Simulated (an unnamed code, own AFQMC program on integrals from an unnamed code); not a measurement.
**MgS2 (singlet): quantum Monte Carlo beside coupled cluster at distance Mg1–S2 = 2.272 Å, cc-pVDZ**

How near does AFQMC come to the top of the ladder for MgS2 (singlet)?

Method: cc-pVDZ, frozen cores; program: unnamed code, Gaussian basis, and an in-house AFQMC program on its integrals; all values are calculated.

To be run: PBE (unrestricted); r2SCAN (unrestricted); PBE0 (unrestricted); B3LYP (unrestricted); wB97M-V (unrestricted); B2PLYP (unrestricted); CCSD(T) on RHF; CCSDT(Q) on RHF; Phaseless AFQMC, CISD trial on RHF; Phaseless AFQMC, single-determinant trial on RHF; Free-projection AFQMC, CISD trial on RHF; Free-projection AFQMC, first-order trial on RHF; UHF; CCSD(T) on UHF; CCSDT(Q) on UHF; Phaseless AFQMC, CISD trial on UHF; Phaseless AFQMC, single-determinant trial on UHF; Free-projection AFQMC, CISD trial on UHF; Free-projection AFQMC, first-order trial on UHF.

9 further runs of the same task are left out: 1 for a known fault of the program, 8 that didn't finish. Runs told in other sessions of the task aren't counted.

## Step 1: What is computed

The geometry derives from a PBE0/def2-TZVP stationary point (not a proven minimum). One bond is set to the value named and the two fragments are kept rigid.

3 atoms, charge 0, spin multiplicity 1.

Atoms are counted from 1 here; the program's logs count them from 0.

Bond lengths: Mg1–S2 2.272 Å, Mg1–S3 2.272 Å. Angles: S2–Mg1–S3 180.0°.

## Step 2: PBE (unrestricted)

Contents of in.yaml:

```yaml
crystal:
  periodic: [false, false, false]
  atoms:
    - {symbol: Mg, position_ang: [0.000000, 0.000000, 0.000000]}
    - {symbol: S, position_ang: [0.000000, 0.000000, -2.272493]}
    - {symbol: S, position_ang: [0.000000, 0.000000, 2.272493]}
basis:
  gaussian: {orbitals: cc-pVDZ}
magnetization: {spin_polarized: true, initial_magnetization: 0}
hamiltonian: {xc: {name: PBE}}
output: {orbitals: {seedname: orbitals}}
```

Started as:

```console
> dft run in.yaml --threads 1 --pin off --events-out ev --progress --plain --max-ram 1382MiB
```

The program printed:

```text
Functional definition: PBE
  name "PBE"
  cite "Perdew, Burke & Ernzerhof, Phys. Rev. Lett. 77, 3865 (1996) doi:10.1103/PhysRevLett.77.3865"
  parent pbe
  parameter kappa = 0.804
  parameter beta = 0.06672455060314922
  exchange = pbe_x(kappa = kappa, mu = beta*pi^2/3)
  correlation = pbe_c(beta = beta)
548 factors; integrals over basis functions are off by at most 5.7e-4 eV
mean field evaluation 1: about -27099.7877 eV, gradient 1.5e1 eV
mean field evaluation 2: about -27096.6247 eV, gradient 2.5e1 eV
mean field evaluation 4: about -27101.4190 eV, gradient 3.9e0 eV
mean field evaluation 8: about -27101.4418 eV, gradient 3.5e0 eV
mean field evaluation 16: about -27101.6726 eV, gradient 8.5e-1 eV
mean field evaluation 32: about -27102.3183 eV, gradient 2.5e-1 eV
mean field evaluation 64: about -27102.2907 eV, gradient 7.4e-2 eV
mean field evaluation 96: about -27101.5382 eV, gradient 3.2e-2 eV
mean field evaluation 128: about -27101.9836 eV, gradient 8.9e-1 eV
mean field evaluation 160: about -27102.2185 eV, gradient 2.3e-1 eV
mean field evaluation 192: about -27101.3309 eV, gradient 7.7e-1 eV
mean field evaluation 224: about -27101.9072 eV, gradient 2.5e0 eV
mean field evaluation 256: about -27102.3204 eV, gradient 1.2e-1 eV
mean field evaluation 288: about -27102.2895 eV, gradient 6.6e-1 eV
mean field -27102.31927508 eV, -995.9918627473 hartree, gradient 7.6e-6 eV, S^2 1.004740; 28 other end points of the search recorded, 0 dependent functions left out
reference -27102.31931638 eV, -995.9918642652 hartree; 22, 22 occupied and 32, 32 virtual orbitals, 548 factors
Total energy: -27102.31931638 eV, -995.9918642652 hartree
```

Run time: 51 s. Hardware: 1 thread of Arm Neoverse N1, shared host.

From the report: ⟨S²⟩ of the determinant 1.005 (pure singlet: 0.00). The determinant of PBE (⟨S²⟩ 1.00) is far from a pure spin state, so its energy mixes those of several spin states; that is harmless only where they are near-degenerate.

## Step 3: r2SCAN (unrestricted)

Changes to in.yaml since step 2:

```diff
@@ -9,3 +9,2 @@
 magnetization: {spin_polarized: true, initial_magnetization: 0}
-hamiltonian: {xc: {name: PBE}}
-output: {orbitals: {seedname: orbitals}}
+hamiltonian: {xc: {name: r2SCAN}}
```

Same command.

The program printed, cut to the lines that bear on the results:

```text
Functional definition: r2SCAN
  name "r2SCAN"
  cite "Furness, Kaplan, Ning, Perdew & Sun, J. Phys. Chem. Lett. 11, 8208 (2020) doi:10.1021/acs.jpclett.0c02405"
  cite "Furness, Kaplan, Ning, Perdew & Sun, J. Phys. Chem. Lett. 11, 9248 (2020) doi:10.1021/acs.jpclett.0c03077"
  parent r2scan
[...]
548 factors; integrals over basis functions are off by at most 5.7e-4 eV
[...]
mean field -27113.01917412 eV, -996.3850767846 hartree, gradient 7.8e-6 eV, S^2 1.009115; 24 other end points of the search recorded, 0 dependent functions left out
reference -27113.01919454 eV, -996.3850775350 hartree; 22, 22 occupied and 32, 32 virtual orbitals, 548 factors
Total energy: -27113.01919454 eV, -996.3850775350 hartree
```

It took 2.2 min on 1 thread of Arm Neoverse N1, shared host.

From the report: ⟨S²⟩ of the determinant 1.009 (pure singlet: 0.00). The determinant of r2SCAN (⟨S²⟩ 1.01) is far from a pure spin state, so its energy mixes those of several spin states; that is harmless only where they are near-degenerate.

## Step 4: PBE0 (unrestricted)

Changes to in.yaml since step 3:

```diff
@@ -9,2 +9,3 @@
 magnetization: {spin_polarized: true, initial_magnetization: 0}
-hamiltonian: {xc: {name: r2SCAN}}
+hamiltonian: {xc: {name: PBE0}}
+output: {orbitals: {seedname: orbitals}}
```

The command is unchanged.

The program printed, cut to the lines that bear on the results:

```text
Functional definition: PBE0
  name "PBE0"
  cite "Adamo & Barone, J. Chem. Phys. 110, 6158 (1999) doi:10.1063/1.478522"
  cite "Perdew, Burke & Ernzerhof, Phys. Rev. Lett. 77, 3865 (1996) doi:10.1103/PhysRevLett.77.3865"
  parent pbe
[...]
548 factors; integrals over basis functions are off by at most 5.7e-4 eV
[...]
mean field -27104.76966691 eV, -996.0819129862 hartree, gradient 9.0e-6 eV, S^2 1.006718; 15 other end points of the search recorded, 0 dependent functions left out
reference -27104.76969794 eV, -996.0819141267 hartree; 22, 22 occupied and 32, 32 virtual orbitals, 548 factors
Total energy: -27104.76969794 eV, -996.0819141267 hartree
```

Wall time 44 s (1 thread of Arm Neoverse N1, shared host).

From the report: ⟨S²⟩ of the determinant 1.007 (pure singlet: 0.00). The determinant of PBE0 (⟨S²⟩ 1.01) is far from a pure spin state, so its energy mixes those of several spin states; that is harmless only where they are near-degenerate.

## Step 5: B3LYP (unrestricted)

Changes to in.yaml since step 4:

```diff
@@ -9,3 +9,2 @@
 magnetization: {spin_polarized: true, initial_magnetization: 0}
-hamiltonian: {xc: {name: PBE0}}
-output: {orbitals: {seedname: orbitals}}
+hamiltonian: {xc: {name: B3LYP}}
```

Launched as before.

The program printed, cut to the lines that bear on the results:

```text
Functional definition: B3LYP
  name "B3LYP"
  cite "Stephens, Devlin, Chabalowski & Frisch, J. Phys. Chem. 98, 11623 (1994) doi:10.1021/j100096a001"
  cite "Becke, Phys. Rev. A 38, 3098 (1988) doi:10.1103/PhysRevA.38.3098"
  cite "Lee, Yang & Parr, Phys. Rev. B 37, 785 (1988) doi:10.1103/PhysRevB.37.785"
  cite "Vosko, Wilk & Nusair, Can. J. Phys. 58, 1200 (1980) doi:10.1139/p80-159"
[...]
548 factors; integrals over basis functions are off by at most 5.7e-4 eV
[...]
mean field -27116.67643183 eV, -996.5194785264 hartree, gradient 5.5e-6 eV, S^2 1.005325; 15 other end points of the search recorded, 0 dependent functions left out
reference -27116.67665798 eV, -996.5194868370 hartree; 22, 22 occupied and 32, 32 virtual orbitals, 548 factors
Total energy: -27116.67665798 eV, -996.5194868370 hartree
```

Run time: 50 s. Hardware: 1 thread of Arm Neoverse N1, shared host.

From the report: ⟨S²⟩ of the determinant 1.005 (pure singlet: 0.00). The determinant of B3LYP (⟨S²⟩ 1.01) is far from a pure spin state, so its energy mixes those of several spin states; that is harmless only where they are near-degenerate.

## Step 6: wB97M-V (unrestricted)

Changes to in.yaml since step 5:

```diff
@@ -9,2 +9,3 @@
 magnetization: {spin_polarized: true, initial_magnetization: 0}
-hamiltonian: {xc: {name: B3LYP}}
+hamiltonian: {xc: {name: wB97M-V}}
+output: {orbitals: {seedname: orbitals}}
```

The command is unchanged.

The program printed, cut to the lines that bear on the results:

```text
Functional definition: wB97M-V
  name "wB97M-V"
  cite "Mardirossian & Head-Gordon, J. Chem. Phys. 144, 214110 (2016) doi:10.1063/1.4952647"
  cite "Becke, J. Chem. Phys. 107, 8554 (1997) doi:10.1063/1.475007"
  cite "Vydrov & Van Voorhis, J. Chem. Phys. 133, 244103 (2010) doi:10.1063/1.3521275"
  # Of w^i u^j: cxij and so on, Table III.
[...]
  gx(w, u) = 1 - cx + cx01*u + cx10*w
  gss(w, u) = css00 + css04*u^4 + css10*w + css20*w^2 + css43*w^4*u^3
  gos(w, u) = cos00 + cos10*w + (cos20 + cos21*u)*w^2 + (cos60 + cos61*u)*w^6
[...]
      + integral(e_c_pw_mod_opposite_spin*gos(b97_w_opposite, b97_u_opposite)) + vv10(b, c)
548 factors; integrals over basis functions are off by at most 5.7e-4 eV
167 factors; integrals over basis functions are off by at most 6.5e-5 eV
[...]
mean field -27113.83146785 eV, -996.4149280283 hartree, gradient 1.9e-6 eV, S^2 1.003734; 9 other end points of the search recorded, 0 dependent functions left out
reference -27113.83151662 eV, -996.4149298208 hartree; 22, 22 occupied and 32, 32 virtual orbitals, 548 factors
Total energy: -27113.83151662 eV, -996.4149298208 hartree
```

It took 1.8 min on 1 thread of Arm Neoverse N1, shared host; peak memory 0.28 GiB.

From the report: ⟨S²⟩ of the determinant 1.004 (pure singlet: 0.00). The determinant of wB97M-V (⟨S²⟩ 1.00) is far from a pure spin state, so its energy mixes those of several spin states; that is harmless only where they are near-degenerate.

## Step 7: B2PLYP (unrestricted)

Changes to in.yaml since step 6:

```diff
@@ -9,3 +9,3 @@
 magnetization: {spin_polarized: true, initial_magnetization: 0}
-hamiltonian: {xc: {name: wB97M-V}}
-output: {orbitals: {seedname: orbitals}}
+hamiltonian: {xc: {name: B2PLYP}}
+correlation: {electrons: outside_noble_gas}
```

Launched as before.

The program printed, cut to the lines that bear on the results:

```text
Functional definition: B2PLYP
  name "B2PLYP"
  cite "Grimme, J. Chem. Phys. 124, 034108 (2006) doi:10.1063/1.2148954"
  cite "Becke, Phys. Rev. A 38, 3098 (1988) doi:10.1103/PhysRevA.38.3098"
  cite "Lee, Yang & Parr, Phys. Rev. B 37, 785 (1988) doi:10.1103/PhysRevB.37.785"
[...]
548 factors; integrals over basis functions are off by at most 5.7e-4 eV
[...]
mean field -27102.55801328 eV, -996.0006362144 hartree, gradient 1.5e-6 eV, S^2 1.008542; 13 other end points of the search recorded, 0 dependent functions left out
15 core orbitals not correlated: weight in the atoms' cores, before any rotation towards them, 1.000 or more for the frozen orbitals, at most 0.000 for the correlated occupied ones
reference -27102.55815534 eV, -996.0006414349 hartree; 7, 7 occupied and 32, 32 virtual orbitals, 548 factors
second order -7.73946417 eV of doubles, -0.00000000 eV of singles
Total energy: -27104.64781066 eV, -996.0774348517 hartree
```

It took 48 s on 1 thread of Arm Neoverse N1, shared host.

From the report: ⟨S²⟩ of the determinant 1.009 (pure singlet: 0.00). The determinant of B2PLYP (⟨S²⟩ 1.01) is far from a pure spin state, so its energy mixes those of several spin states; that is harmless only where they are near-degenerate.

## Step 8: CCSD(T) on RHF

Changes to in.yaml since step 7:

```diff
@@ -8,4 +8,3 @@
   gaussian: {orbitals: cc-pVDZ}
-magnetization: {spin_polarized: true, initial_magnetization: 0}
-hamiltonian: {xc: {name: B2PLYP}}
-correlation: {electrons: outside_noble_gas}
+magnetization: {spin_polarized: false}
+correlation: {method: ccsd_t, electrons: outside_noble_gas, hamiltonian_folder: ham}
```

Same command.

The program printed, cut to the lines that bear on the results:

```text
Functional definition: HF
  name "HF"
  cite "Fock, Z. Phys. 61, 126 (1930) doi:10.1007/BF01340294"
  parent pbe
[...]
548 factors; integrals over basis functions are off by at most 5.7e-4 eV
[...]
mean field -27063.85137942 eV, -994.5781936564 hartree, gradient 1.4e-6 eV, S^2 0.000000; 12 other end points of the search recorded, 0 dependent functions left out; unrestricted orbitals would lower it
[...]
determinant -27063.85137942 eV, -994.5781936564 hartree, with singles and doubles -27074.19792001 eV, -994.9584220099 hartree
determinant -27063.13099023 eV, -994.5517198419 hartree, with singles and doubles -27073.42744701 eV, -994.9301076495 hartree
determinant -27062.53491116 eV, -994.5298143400 hartree, with singles and doubles -27072.00049373 eV, -994.8776680836 hartree
unrestricted determinant -27067.98554113 eV, -994.7301212970 hartree, S^2 1.0152
15 core orbitals not correlated: weight in the atoms' cores, before any rotation towards them, 1.000 or more for the frozen orbitals, at most 0.000 for the correlated occupied ones
reference -27063.85137942 eV, -994.5781936564 hartree; 7, 7 occupied and 32, 32 virtual orbitals, 548 factors
second order -9.74053414 eV of doubles, -0.00000000 eV of singles
cycle   1  -8.40990299 eV  change    -1.9e0 eV  update   1.5e-1
[...]
cycle  19  -10.30110869 eV  change   -1.5e-6 eV  update   2.1e-6
perturbative correction -1.37319914 eV, -0.0504641377 hartree
WARN: these amplitudes may be one of several solutions (largest doubles amplitude 0.68, level shift 7.93 eV)
Total energy: -27075.52568726 eV, -995.0072165562 hartree
```

It took 13 s on 1 thread of Arm Neoverse N1, shared host.

From the report: correlation -11.6743 eV; T1 0.045; largest double amplitude 0.68. The report flags that the cluster equations may have other roots.

This run also writes the integrals to the folder ham.

## Step 9: CCSDT(Q) on RHF

Changes to in.yaml since step 8:

```diff
@@ -9,2 +9,2 @@
 magnetization: {spin_polarized: false}
-correlation: {method: ccsd_t, electrons: outside_noble_gas, hamiltonian_folder: ham}
+correlation: {method: ccsdt_q, electrons: outside_noble_gas}
```

Same command.

The program printed, cut to the lines that bear on the results:

```text
Functional definition: HF
  name "HF"
  cite "Fock, Z. Phys. 61, 126 (1930) doi:10.1007/BF01340294"
  parent pbe
[...]
1016 factors; integrals over basis functions are off by at most 1.4e-7 eV
[...]
mean field -27063.85147747 eV, -994.5781972597 hartree, gradient 1.5e-6 eV, S^2 0.000000; 12 other end points of the search recorded, 0 dependent functions left out; unrestricted orbitals would lower it
[...]
determinant -27063.85147747 eV, -994.5781972597 hartree, with singles and doubles -27074.19802738 eV, -994.9584259555 hartree
determinant -27063.13109812 eV, -994.5517238068 hartree, with singles and doubles -27073.42756943 eV, -994.9301121483 hartree
determinant -27062.53500401 eV, -994.5298177521 hartree, with singles and doubles -27072.00062311 eV, -994.8776728381 hartree
unrestricted determinant -27067.98563586 eV, -994.7301247782 hartree, S^2 1.0152
15 core orbitals not correlated: weight in the atoms' cores, before any rotation towards them, 1.000 or more for the frozen orbitals, at most 0.000 for the correlated occupied ones
reference -27063.85147747 eV, -994.5781972597 hartree; 7, 7 occupied and 32, 32 virtual orbitals, 1016 factors
second order -9.74057638 eV of doubles, -0.00000000 eV of singles
cycle   1  -8.40992244 eV  change    -1.9e0 eV  update   1.5e-1
[...]
cycle  38  -11.38010337 eV  change   -4.0e-7 eV  update   2.3e-7
perturbative correction -0.14137403 eV, -0.0051953996 hartree
WARN: these amplitudes may be one of several solutions (largest doubles amplitude 0.93, level shift 7.93 eV)
Total energy: -27075.37295486 eV, -995.0016037443 hartree
```

Run time: 47 s. Hardware: 1 thread of Arm Neoverse N1, shared host; peak memory 0.41 GiB.

From the report: correlation -11.5215 eV; T1 0.049; largest double amplitude 0.93. The report flags that the cluster equations may have other roots.

## Step 10: Phaseless AFQMC, CISD trial on RHF

It reads the integrals that the CCSD(T) run on this determinant wrote.

Started as:

```console
> afqmc ham --method phaseless --trial cisd --walkers 60 --populations 1 --least-time 40 --time-step 0.005 --steps-per-block 50 --equilibration-blocks 28 --max-blocks 300 --target-error 0.00045 --factor-cut 1e-05 --seed 2019 --release-times 0.24,0.51,0.99,1.62,2.4 --release-step 0.03 --release-every 4 --taylor-order 6
```

The program printed:

```text
orbitals 39  electrons 7 7  factors 286 of 548
reference energy -994.57819366 Eh
CCSD correlation -0.37855846 Eh in 15 cycles, weight of the determinant in the CISD state 0.5922
energy of the start -994.956752 Eh
 block  time / (1/Eh)  mean weight  energy / Eh
     1     0.250  0.9991  -994.946661
     2     0.500  1.0023  -994.947189
     3     0.750  0.9992  -994.951000
     4     1.000  0.9979  -994.957346
     5     1.250  1.0010  -994.955127
     6     1.500  1.0005  -994.964849
     7     1.750  0.9997  -994.962247
     8     2.000  1.0004  -994.967934
     9     2.250  1.0000  -994.965220
    10     2.500  0.9998  -994.964900
    17     4.250  1.0006  -994.983406
    25     6.250  1.0001  -994.974625
    33     8.250  1.0013  -995.000466
    41    10.250  0.9985  -994.966485
    49    12.250  0.9997  -995.001577
    57    14.250  1.0015  -994.977637
    65    16.250  0.9996  -994.981140
    73    18.250  1.0014  -994.999111
    81    20.250  1.0016  -994.997116
    89    22.250  1.0020  -994.974452
    97    24.250  1.0008  -994.965055
   105    26.250  1.0030  -995.008273
   113    28.250  0.9975  -994.996381
   121    30.250  1.0005  -994.990323
   129    32.250  0.9987  -994.997378
   137    34.250  0.9983  -994.979864
   145    36.250  0.9998  -994.998087
   153    38.250  1.0017  -995.005930
   161    40.250  1.0015  -994.982845
   169    42.250  0.9973  -994.972446
   177    44.250  1.0021  -995.006691
   185    46.250  0.9993  -994.967403
   193    48.250  1.0016  -994.986740
   201    50.250  1.0003  -994.960208
   209    52.250  1.0017  -994.985329
   217    54.250  0.9999  -994.985847
   225    56.250  1.0000  -994.991673
   233    58.250  1.0009  -994.966927
   241    60.250  1.0015  -994.998559
   249    62.250  1.0014  -994.979856
   257    64.250  0.9998  -994.992541
   265    66.250  0.9987  -994.995649
   273    68.250  1.0017  -995.031606
   281    70.250  1.0001  -994.972491
   289    72.250  0.9991  -994.990772
   297    74.250  0.9993  -994.983455
   305    76.250  1.0014  -994.994514
   313    78.250  1.0020  -994.979507
   321    80.250  0.9986  -994.961494
blocks merged  error / Eh  count
     1  0.000824  300
     2  0.000999  150
     4  0.001037  75
     8  0.001199  37
    16  0.001279  18
    32  0.001198  9
released: time / (1/Eh)  energy / Eh  error  mean overlap
  0.24  -994.987912  0.001855  1.0033
  0.51  -994.988722  0.001738  1.0117
  0.99  -994.992409  0.001893  1.0089
  1.62  -994.990859  0.002580  1.0321
  2.40  -994.990693  0.003724  1.0668
energy -994.986012 +/- 0.001279 Eh
```

Energy -27074.9487 ± 0.0348 eV. Caveats: constraint bias not in the error; error above the target; other roots.

## Step 11: Phaseless AFQMC, single-determinant trial on RHF

It reads the integrals that the CCSD(T) run on this determinant wrote.

Started as:

```console
> afqmc ham --method phaseless --trial hf --walkers 120 --populations 1 --least-time 40 --time-step 0.005 --steps-per-block 20 --equilibration-blocks 112 --max-blocks 600 --target-error 0.00135 --factor-cut 1e-05 --seed 640 --taylor-order 6
```

The program printed:

```text
orbitals 39  electrons 7 7  factors 286 of 548
reference energy -994.57819366 Eh
CCSD correlation -0.37855846 Eh in 15 cycles, weight of the determinant in the CISD state 0.5922
energy of the start -994.578194 Eh
 block  time / (1/Eh)  mean weight  energy / Eh
     1     0.100  1.0011  -994.633076
     2     0.200  1.0006  -994.678772
     3     0.300  1.0023  -994.716752
     4     0.400  1.0015  -994.738378
     5     0.500  1.0012  -994.767645
     6     0.600  1.0023  -994.769483
     7     0.700  1.0026  -994.786918
     8     0.800  0.9986  -994.805252
     9     0.900  1.0021  -994.814400
    10     1.000  0.9998  -994.831464
    18     1.800  1.0004  -994.876287
    35     3.500  0.9997  -994.963132
    52     5.200  1.0007  -994.960214
    69     6.900  0.9989  -994.919795
    86     8.600  0.9970  -994.938504
   103    10.300  1.0013  -994.922609
   120    12.000  0.9998  -994.961495
   137    13.700  0.9991  -994.936367
   154    15.400  0.9993  -994.958873
   171    17.100  1.0001  -994.958240
   188    18.800  0.9995  -994.934213
   205    20.500  1.0005  -994.968850
   222    22.200  0.9965  -994.963478
   239    23.900  0.9997  -994.984328
   256    25.600  0.9999  -994.947781
   273    27.300  0.9975  -994.928755
   290    29.000  0.9995  -994.915759
   307    30.700  0.9996  -994.901026
   324    32.400  1.0015  -994.903512
   341    34.100  0.9994  -994.939595
   358    35.800  0.9987  -994.871450
   375    37.500  1.0008  -994.962191
   392    39.200  1.0011  -994.953425
   409    40.900  0.9996  -994.935396
   426    42.600  0.9999  -994.963172
   443    44.300  1.0000  -994.949565
   460    46.000  1.0007  -994.919336
   477    47.700  0.9984  -995.019870
   494    49.400  0.9995  -994.907287
   511    51.100  0.9997  -994.907281
   528    52.800  1.0028  -994.978926
   545    54.500  1.0004  -994.945203
   562    56.200  1.0001  -994.949540
   579    57.900  1.0012  -994.964288
   596    59.600  1.0008  -994.897772
   613    61.300  0.9988  -994.867407
   630    63.000  1.0002  -994.901256
   647    64.700  1.0018  -994.962229
   664    66.400  1.0001  -994.908357
   681    68.100  1.0011  -994.924773
   698    69.800  0.9995  -994.945518
blocks merged  error / Eh  count
     1  0.001412  600
     2  0.001856  300
     4  0.002406  150
     8  0.003066  75
    16  0.003960  37
    32  0.005071  18
    64  0.005433  9
energy -994.937711 +/- 0.005071 Eh
```

Energy -27073.6344 ± 0.1380 eV. The run doesn't count as converged. Caveats: constraint bias not in the error; error not settled; error above the target; other roots.

(Continued in part 2 of 2.)
